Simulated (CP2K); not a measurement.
# HF (hydrogen fluoride) at PBE/TZV2P-MOLOPT-PBE-GTH (core potential)

What is the vertical singlet–triplet gap of HF (hydrogen fluoride) at PBE/TZV2P-MOLOPT-PBE-GTH (core potential)? 

The calculation is run with CP2K 2026.2.

3 further runs of the same task are left out: 3 that didn't finish.

**The experiment to reproduce.**

NIST CCCBDB quotes, for the gas: dipole moment 1.82 D.

The results are compared with them further down.

## Step 1: The molecule

HF has 2 atoms, charge 0, and is taken as a singlet. As SMILES, `F`. Geometry: relaxed at PBE0-D4/def2-TZVP.

Bond lengths: F1–H2 0.920 Å.

## Step 2: A single-point energy at PBE/TZV2P-MOLOPT-PBE-GTH (core potential)

gas.inp

```
&FORCE_EVAL
    METHOD QS
    &DFT
        BASIS_SET_FILE_NAME BASIS_MOLOPT_UZH
        POTENTIAL_FILE_NAME POTENTIAL_UZH
        CHARGE 0
        MULTIPLICITY 1
        &QS
            METHOD GPW
            EPS_DEFAULT 1.0E-10
        &END QS
        &MGRID
            CUTOFF 400
            REL_CUTOFF 50
            NGRIDS 4
        &END MGRID
        # cluster boundary conditions
        &POISSON
            PERIODIC NONE
            POISSON_SOLVER MULTIPOLE
        &END POISSON
        &SCF
            SCF_GUESS ATOMIC
            EPS_SCF 1.0E-06
            MAX_SCF 40
            &OT ON
                MINIMIZER CG
                PRECONDITIONER FULL_SINGLE_INVERSE
            &END OT
            &OUTER_SCF
                EPS_SCF 1.0E-06
                MAX_SCF 5
            &END OUTER_SCF
        &END SCF
        &XC
            &XC_FUNCTIONAL PBE
            &END XC_FUNCTIONAL
        &END XC
        # extra output
        &PRINT
            &MOMENTS
                PERIODIC F
                REFERENCE COM
                MAX_MOMENT 1
            &END MOMENTS
            &MO_CUBES
                NLUMO 3
                NHOMO -1
                WRITE_CUBE F
            &END MO_CUBES
            &HIRSHFELD OFF
            &END HIRSHFELD
        &END PRINT
    &END DFT
    &SUBSYS
        # vacuum box
        &CELL
            ABC [angstrom] 7.8 7.3 7.4
            PERIODIC NONE
        &END CELL
        &COORD
            F      3.510000     3.794600     3.503600
            H      4.290000     3.505400     3.896400
        &END COORD
        &KIND F
            BASIS_SET TZV2P-MOLOPT-PBE-GTH-q7
            POTENTIAL GTH-PBE-q7
        &END KIND
        &KIND H
            BASIS_SET TZV2P-MOLOPT-PBE-GTH-q1
            POTENTIAL GTH-PBE-q1
        &END KIND
    &END SUBSYS
&END FORCE_EVAL

&GLOBAL
    PROJECT_NAME gas
    RUN_TYPE ENERGY
    PRINT_LEVEL MEDIUM
&END GLOBAL
```

Command:

```
$ OMP_NUM_THREADS=1 cp2k.psmp -i gas.inp > gas.out 2>&1
```

The program printed:

```text
CP2K| version string:                                       CP2K version 2026.2
 CP2K| Input file name                                                   gas.inp

 GLOBAL| Basis set file name                                    BASIS_MOLOPT_UZH
 GLOBAL| Potential file name                                       POTENTIAL_UZH
 GLOBAL| Coordinate file name                                      __STD_INPUT__
 GLOBAL| Method name                                                        CP2K
 GLOBAL| Project name                                                        gas
 GLOBAL| Run type                                                         ENERGY
 GLOBAL| FFT library                                                       FFTW3
 GLOBAL| Diagonalization library                                       ScaLAPACK
 GLOBAL| Global print level                                               MEDIUM
 GLOBAL| Total number of message passing processes                             1
 GLOBAL| Number of threads for this process                                    1
 GLOBAL| CPU model name                                                  UNKNOWN

 CELL| Volume [angstrom^3]:                                           421.356000
 CELL| Vector a [angstrom]:       7.800     0.000     0.000   |a| =     7.800000
 CELL| Vector b [angstrom]:       0.000     7.300     0.000   |b| =     7.300000
 CELL| Vector c [angstrom]:       0.000     0.000     7.400   |c| =     7.400000
 CELL| Angle (b,c), alpha [degree]:                                    90.000000
 CELL| Angle (a,c), beta  [degree]:                                    90.000000
 CELL| Angle (a,b), gamma [degree]:                                    90.000000
 CELL| Numerically orthorhombic:                                             YES
 CELL| Periodicity                                                          NONE

 GENERATE|  Preliminary Number of Bonds generated:                             0
 GENERATE|  Achieved consistency in connectivity generation.

 PW_GRID| Information for grid number                                          1
 PW_GRID| Cutoff [a.u.]                                                     52.3
 PW_GRID| spherical cutoff:                                                   NO
 PW_GRID|   Bounds   1              0      49                Points:          50
 PW_GRID|   Bounds   2              0      49                Points:          50
 PW_GRID|   Bounds   3              0      49                Points:          50
 PW_GRID| Volume element (a.u.^3)  0.2275E-01     Volume (a.u.^3)      2843.4513
 PW_GRID| Grid span                                                    HALFSPACE

 DFT| Spin restricted Kohn-Sham (RKS) calculation                            RKS
 DFT| Multiplicity                                                             1
 DFT| Number of spin states                                                    1
 DFT| Charge                                                                   0
 DFT| Self-interaction correction (SIC)                                       NO
 DFT| Cutoffs: density                                              1.000000E-10
 DFT|          gradient                                             1.000000E-10
 DFT|          tau                                                  1.000000E-10
 DFT|          cutoff_smoothing_range                               0.000000E+00
 DFT| XC density smoothing                                                  NONE
 DFT| XC derivatives                                                          PW

 FUNCTIONAL| PBE:

 QS| Method:                                                                 GPW
 QS| Density plane wave grid type                        NON-SPHERICAL FULLSPACE
 QS| Number of grid levels:                                                    4
 QS| Density cutoff [a.u.]:                                                200.0
 QS| Multi grid cutoff [a.u.]: 1) grid level                               200.0
 QS|                           2) grid level                                66.7
 QS|                           3) grid level                                22.2
 QS|                           4) grid level                                 7.4
 QS| Grid level progression factor:                                          3.0
 QS| Relative density cutoff [a.u.]:                                        25.0
 QS| Interaction thresholds: eps_pgf_orb:                                1.0E-05
 QS|                         eps_filter_matrix:                          0.0E+00
 QS|                         eps_core_charge:                            1.0E-12
 QS|                         eps_rho_gspace:                             1.0E-10
 QS|                         eps_rho_rspace:                             1.0E-10
 QS|                         eps_gvg_rspace:                             1.0E-05
 QS|                         eps_ppl:                                    1.0E-02
 QS|                         eps_ppnl:                                   1.0E-07

 ATOMIC KIND INFORMATION

  1. Atomic kind: F                                     Number of atoms:       1

     Orbital Basis Set                                   TZV2P-MOLOPT-PBE-GTH-q7

       Number of orbital shell sets:                                           1
       Number of orbital shells:                                               9
       Number of primitive Cartesian functions:                                5
[... 118 lines left out ...]
  Step     Update method      Time    Convergence         Total energy    Change
[... 1 line left out ...]
  Decoupling Energy:                                               0.0007453523
[... 1 line left out ...]
  Decoupling Energy:                                               0.0002966227
[... 1 line left out ...]
  Decoupling Energy:                                               0.0001089630
[... 1 line left out ...]
  Decoupling Energy:                                               0.0001630997
[... 1 line left out ...]
  Decoupling Energy:                                               0.0001587670
[... 1 line left out ...]
  Decoupling Energy:                                               0.0002865220
[... 1 line left out ...]
  Decoupling Energy:                                               0.0002872484
[... 1 line left out ...]
  Decoupling Energy:                                               0.0002819133
[... 1 line left out ...]
  Decoupling Energy:                                               0.0002775982
[... 1 line left out ...]
  Decoupling Energy:                                               0.0002827672
     - OT LS       0.14E+00    0.3                      -24.8436179156
  Decoupling Energy:                                               0.0002826019
     6 OT CG       0.14E+00    0.5     0.00078650       -24.8436180159 -9.37E-05
  Decoupling Energy:                                               0.0002806423
     - OT LS       0.13E+00    0.3                      -24.8436249197
  Decoupling Energy:                                               0.0002807422
     7 OT CG       0.13E+00    0.5     0.00038901       -24.8436249398 -6.92E-06
  Decoupling Energy:                                               0.0002820043
     - OT LS       0.73E-01    0.3                      -24.8436252928
  Decoupling Energy:                                               0.0002814469
     8 OT CG       0.73E-01    0.5     0.00013707       -24.8436258845 -9.45E-07
  Decoupling Energy:                                               0.0002815293
     - OT LS       0.11E+00    0.3                      -24.8436260446
  Decoupling Energy:                                               0.0002815764
     9 OT CG       0.11E+00    0.5     0.00004764       -24.8436260690 -1.85E-07
  Decoupling Energy:                                               0.0002814355
     - OT LS       0.11E+00    0.3                      -24.8436260904
  Decoupling Energy:                                               0.0002814413
    10 OT CG       0.11E+00    0.5     0.00001286       -24.8436260904 -2.14E-08
  Decoupling Energy:                                               0.0002814717
     - OT LS       0.16E+00    0.3                      -24.8436260924
  Decoupling Energy:                                               0.0002814850
    11 OT CG       0.16E+00    0.5     0.00000347       -24.8436260926 -2.24E-09
  Decoupling Energy:                                               0.0002814744
     - OT LS       0.13E+00    0.3                      -24.8436260928
  Decoupling Energy:                                               0.0002814759
    12 OT CG       0.13E+00    0.5     0.00000110       -24.8436260928 -1.39E-10
  Decoupling Energy:                                               0.0002814753
     - OT LS       0.12E+00    0.3                      -24.8436260928
  Decoupling Energy:                                               0.0002814753
    13 OT CG       0.12E+00    0.5     0.00000036       -24.8436260928 -1.31E-11

  *** SCF run converged in    13 steps ***

  Electronic density on regular grids:         -8.0000000330       -0.0000000330
  Core density on regular grids:                7.9999999998       -0.0000000002
  Total charge density on r-space grids:       -0.0000000331
  Total charge density g-space grids:          -0.0000000331

  Overlap energy of the core charge distribution:               0.00000001333788
  Self energy of the core charge distribution:                -65.75958224545158
  Core Hamiltonian energy:                                     18.63033163277770
  Hartree energy:                                              27.30091596818744
  Exchange-correlation energy:                                 -5.01529146163316

  Total energy:                                               -24.84362609278172

  outer SCF iter =    1 RMS gradient =   0.36E-06 energy =        -24.8436260928
  outer SCF loop converged in   1 iterations or   25 steps

 !-----------------------------------------------------------------------------!
                     Mulliken Population Analysis

 #  Atom  Element  Kind  Atomic population                           Net charge
       1     F        1          7.308803                             -0.308803
       2     H        2          0.691197                              0.308803
 # Total charge                              8.000000                 -0.000000

 !-----------------------------------------------------------------------------!

 ELECTRIC/MAGNETIC MOMENTS
  Reference Point [Bohr]              6.70719967      7.14322111      6.65824153
  Charges
    Electronic=     -8.00000000    Core=     8.00000000    Total=    -0.00000000
  Dipoles are based on the traditional operator.
  Dipole moment [Debye]
    X=  0.1482020E+01 Y= -0.5507020E+00 Z=  0.7472730E+00  Total=      1.7487345

  Eigenvalues of the occupied subspace spin            1
 ---------------------------------------------
      -1.10525552     -0.49264630     -0.35221596     -0.35206967
 Fermi Energy [eV] :   -9.580303

  Using OT eigensolver for additional unoccupied orbitals spin            1
  Lowest Eigenvalues of the unoccupied subspace spin            1
 -----------------------------------------------------
 OT| Eigensolver reached convergence in 63 iterations
       0.00303365      0.23420296      0.25342354

 HOMO - LUMO gap [eV] :    9.662853

 ENERGY| Total FORCE_EVAL ( QS ) energy [hartree]            -24.843626092781719

 MEMORY| Estimated peak process memory [MiB]                                 419

 -------------------------------------------------------------------------------
 ----                             MULTIGRID INFO                            ----
 -------------------------------------------------------------------------------
 count for grid        1:          13856          cutoff [a.u.]          200.00
 count for grid        2:           4575          cutoff [a.u.]           66.67
 count for grid        3:           3780          cutoff [a.u.]           22.22
 count for grid        4:            664          cutoff [a.u.]            7.41
 total gridlevel count  :          22875

 -------------------------------------------------------------------------------
 -                                                                             -
 -                                T I M I N G                                  -
 -                                                                             -
 -------------------------------------------------------------------------------
 SUBROUTINE                       CALLS  ASD         SELF TIME        TOTAL TIME
                                MAXIMUM       AVERAGE  MAXIMUM  AVERAGE  MAXIMUM
 CP2K                                 1  1.0    0.019    0.019   10.217   10.217
 qs_energies                          1  2.0    0.000    0.000   10.021   10.021
 scf_env_do_scf                       1  3.0    0.000    0.000    9.609    9.609
 scf_env_do_scf_inner_loop           25  4.0    0.002    0.002    9.160    9.160
 qs_ks_update_qs_env                 26  5.0    0.000    0.000    7.972    7.972
 rebuild_ks_matrix                   25  6.0    0.000    0.000    7.971    7.971
 qs_ks_build_kohn_sham_matrix        25  7.0    0.003    0.003    7.971    7.971
 qs_vxc_create                       25  8.0    0.000    0.000    6.740    6.740
 xc_rho_set_and_dset_create          25 10.0    0.050    0.050    5.183    5.183
 fft_wrap_pw1pw2                    323 10.0    0.005    0.005    4.805    4.805
 fft_wrap_pw1pw2_200                206 11.6    0.029    0.029    4.623    4.623
 xc_vxc_pw_create                    13  9.0    0.047    0.047    4.254    4.254
 xc_functional_eval                  25 11.0    0.000    0.000    3.559    3.559
 pbe_lda_eval                        25 12.0    3.559    3.559    3.559    3.559
 fft3d_s                            324 12.0    3.263    3.263    3.272    3.272
 -------------------------------------------------------------------------------

 -------------------------------------------------------------------------------
```

It took 11 s on 1 thread of Arm Neoverse V1, shared host; peak memory 0.41 GiB.

(Part 1 of 2 ends here.)
